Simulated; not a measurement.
Relaxed-ion elastic tensor of Sr (fcc (Cu type), space group No. 225) in GPa (Voigt order), DFT-LDA with PAW potentials; density 3.01 g/cm³, 48.36 Å³ per atom.

```
16.9  12.5  12.5   0.0   0.0   0.0
12.5  16.9  12.5   0.0   0.0   0.0
12.5  12.5  16.9   0.0   0.0   0.0
 0.0   0.0   0.0  13.9   0.0   0.0
 0.0   0.0   0.0   0.0  13.9   0.0
 0.0   0.0   0.0   0.0   0.0  13.9
```

Task: Is the crystal mechanically stable?

Result: Yes: the smallest eigenvalue of C is 4.4 GPa.

Task: Work out the Voigt, Reuss and Hill averages.

Result: K_V = 14.0, K_R = 14.0, K_H = 14.0; G_V = 9.2, G_R = 4.5, G_H = 6.9 GPa.

Task: Give Young's modulus, Poisson's ratio, Pugh's ratio and the universal anisotropy index.

Result: E = 9KG/(3K + G) = 17.7 GPa; ν = 0.29; K/G = 2.03 (ductile by the Pugh limit of 1.75); A_U = 5G_V/G_R + K_V/K_R − 6 = 5.30.

Task: Estimate the sound speeds and the Debye temperature.

Result: v_l = √((K + 4G/3)/ρ) = 2770 m/s, v_t = √(G/ρ) = 1510 m/s, mean 1680 m/s; Θ = (h/k)(3n/4πV)^(1/3) v_m = 138 K.

Task: Give the Zener ratio and Young's modulus along [100], [110] and [111].

Result: A = 2C44/(C11 − C12) = 6.26; 1/E = S11 − 2(S11 − S12 − S44/2)Γ with Γ = 0, 1/4, 1/3 gives 6.3, 15.8, 31.3 GPa.

Space group Fm-3m (fcc (Cu type)). The LDA relaxation kept the symmetry of its start. The volume lies 12 % below the measured one (static lattice; 0 K; as given in Gábor I. Csonka, John P. Perdew, Adrienn Ruzsinszky et al., Physical Review B (2009), arXiv:0903.4037). As this level gives no gap, shear constants depend on the k-mesh and smearing (Fermi–Dirac, 0.1 eV here).

Potentials: the earlier of the program's two PAW sets. The files were generated under PBE; for other functionals the program regenerates the frozen cores, and for LDA and PBEsol the local potential too.
